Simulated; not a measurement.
An input:

Input:
```yaml
crystal:
  lattice:
    - [1.6552831057, -5.6470156579, 0.0]
    - [1.6552831057, 5.6470156579, 0.0]
    - [0.0, 0.0, 4.5658896618]
  atoms:
    - { symbol: P, position: [0.4060976921, 0.5939023079, 0.5865521918] }
    - { symbol: P, position: [0.5939023079, 0.4060976921, 0.4134478082] }
    - { symbol: P, position: [0.9060976921, 0.0939023079, 0.9134478082] }
    - { symbol: P, position: [0.0939023079, 0.9060976921, 0.0865521918] }
kpoints:
  mp_grid: { grid: [9, 9, 6] }
  band_path:
    path:
      - [[0.0, 0.0, 0.0], [-0.5, 0.5, 0.0], [-0.271480609, 0.728519391, 0.0]]  # Γ-Y-C_0
      - [[0.271480609, 0.271480609, 0.0], [0.0, 0.0, 0.0], [0.0, 0.0, 0.5], [0.271480609, 0.271480609, 0.5]]  # Σ_0-Γ-Z-A_0
      - [[-0.271480609, 0.728519391, 0.5], [-0.5, 0.5, 0.5], [-0.5, 0.5, 0.0]]  # E_0-T-Y
      - [[0.0, 0.0, 0.0], [0.0, 0.5, 0.0], [0.0, 0.5, 0.5], [0.0, 0.0, 0.5], [-0.5, 0.5, 0.5]]  # Γ-S-R-Z-T
      - [VBM, CBM]
    npoints: 10
basis: { xc_grid: 2 }
hamiltonian:
  xc: pbe
  pseudopotentials: { kind: paw }
scf:
  n_extra_bands: 8
  convergence: { dr2_threshold: 0.0000000001 }
  occupations: { method: fixed }
checkpoint: { write: static.run }
output:
  forces: true
  stress: true
  eigenvalues: true
  cutoff_correction: 700 eV
  dos:
    e_range: [-15.0, 12.0]
    de: 0.05
    nscf_kmesh: { grid: [13, 13, 9] }
    projected: { site_lists: { cell: [P] } }
```

Question: How many symmetry operations and irreducible k-points will the run report?

Answer: 8 operations, 100 of 486 k-points.

Question: With a cutoff of 420 eV, how many plane waves at Γ?

Answer: 1709.

It took around 40 core-seconds (rough) on shared server cores.

Space group Cmce (black phosphorus). The PBE relaxation kept the symmetry of its start. The volume lies 12 % above the measured one (temperature not stated; as given in S. Appalakondaiah, G. Vaitheeswaran, S. Lebègue et al., Physical Review B (2012), arXiv:1211.3512). A crystal of weakly bound layers computed without a dispersion correction: the cell and the soft elastic constants depend strongly on that.

Potentials: the later of the program's two PAW sets.

The program is a plane-wave DFT code.
